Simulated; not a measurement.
## Data sheet: CsCl (DFT)

CsCl:
```xyz
2
Lattice="3.9694 0.0000 0.0000 0.0000 3.9694 0.0000 0.0000 0.0000 3.9694" Properties=species:S:1:pos:R:3 pbc="T T T"
Cs     0.0000     0.0000     0.0000
Cl     1.9847     1.9847     1.9847
```

Space group Pm-3m (No. 221), CsCl type; conventional cell a = b = c = 3.969 Å, α = β = γ = 90.00°.

Method: the unnamed program at the LDA level (PAW). Geometry: relaxed at this level of theory. Other levels are named where they apply.

**Cell and energy**

- Volume per atom: 31.27 Å³
- Density: 4.47 g/cm³
- Formation energy from the elements (no fitted shifts): -2.03 eV/atom

**Electronic structure**

* **Band gap**: 4.99 eV (direct)
* **Valence-band maximum**: at Γ
* **Conduction-band minimum**: at Γ
* **Electron effective mass, band 1 of 2 at the edge**: 1.3 along [100], 0.73 along [110], 0.52 along [111] (mₑ)
* **Electron effective mass, band 2 of 2 at the edge**: 0.33 along [100], 0.40 along [110], 0.52 along [111] (mₑ)
* **Hole effective mass, band 1 of 3 at the edge**: 2.7 along [100], 2.7 along [110], 2.7 along [111] (mₑ)
* **Hole effective mass, band 2 of 3 at the edge**: 2.7 along [100], 2.6 along [110], 2.7 along [111] (mₑ)
* **Hole effective mass, band 3 of 3 at the edge**: 0.48 along [100], 0.48 along [110], 0.48 along [111] (mₑ)

**Mechanics**

- Bulk modulus (Birch–Murnaghan fit) = 248 kbar
- Pressure derivative B′ = 5.2
- Elastic constants (relaxed ions, GPa) = C11 = 44.4, C12 = 15.1, C44 = 13.8
- Mechanical stability = stable (all eigenvalues of C positive)
- Hill bulk and shear moduli = 24.8 and 14.2 GPa
- Young's modulus = 35.7 GPa
- Poisson's ratio = 0.26
- Debye temperature from the elastic constants = 187 K

**Dielectric response**

- Electronic dielectric constant ε∞ (DFPT): 3.16
- Static dielectric constant ε0 (ions relaxed, cell fixed): 7.31
- Born charges (a third of the trace): Cs +1.35, Cl -1.35 e

**Phonons**

- Highest zone-centre frequency (without LO–TO term): 3.33 THz
- Zone-centre stability: no imaginary mode at Γ
- Dynamical stability on the path: stable (no imaginary branch)
- Zero-point energy: 16.9 meV/atom
- Vibrational entropy at 300 K: 48.3 J/(K·mol of atoms)

Measured values beside these (the calculation is for a static lattice, so differences also hold thermal and zero-point effects unless the basis says static lattice):

| quantity | measured | LDA | basis and source |
|---|---|---|---|
| B₀ (GPa) | 18.2 | 24.8 | room temperature; as given in arXiv:1605.08080 |
| ε∞ | 2.62 | 3.16 | room temperature; 297 K; as given in H. H. Li, Journal of Physical and Chemical Reference Data (1976), doi:10.1063/1.555536 |
| ε0 | 7.20 | 7.31 | room temperature; as given in Jiawang Hong, David Vanderbilt, Physical Review B (2013), arXiv:1307.0132 |
| C11 (GPa) | 36.4 | 44.4 | temperature not stated; as given in Zhong-Li Liu, Ya-Dong Wei, Xiao-Dong Xu et al., Computational Materials Science (2023), arXiv:2002.00005 |
| C12 (GPa) | 8.8 | 15.1 | temperature not stated; as given in Zhong-Li Liu, Ya-Dong Wei, Xiao-Dong Xu et al., Computational Materials Science (2023), arXiv:2002.00005 |
| C44 (GPa) | 8.0 | 13.8 | temperature not stated; as given in Zhong-Li Liu, Ya-Dong Wei, Xiao-Dong Xu et al., Computational Materials Science (2023), arXiv:2002.00005 |
| ω_TO (cm⁻¹) | 106 | 111 | temperature not stated; as given in arXiv:cond-mat/9408044 |
| ΔH_f (eV/atom) | -2.29 | -2.03 | room temperature; 298 K; as given in McBride, Gordon, Reno, NASA TM-4513 (1993) |

The cell was relaxed with LDA under the symmetry of its start. The references are the lowest solids computed at this level, not always the standard phases (solids in place of the gases). Spin–orbit coupling is left out wherever it is not named.

Potentials: the earlier of the program's two PAW sets. The files were generated under PBE; for other functionals the program regenerates the frozen cores, and for LDA and PBEsol the local potential too.
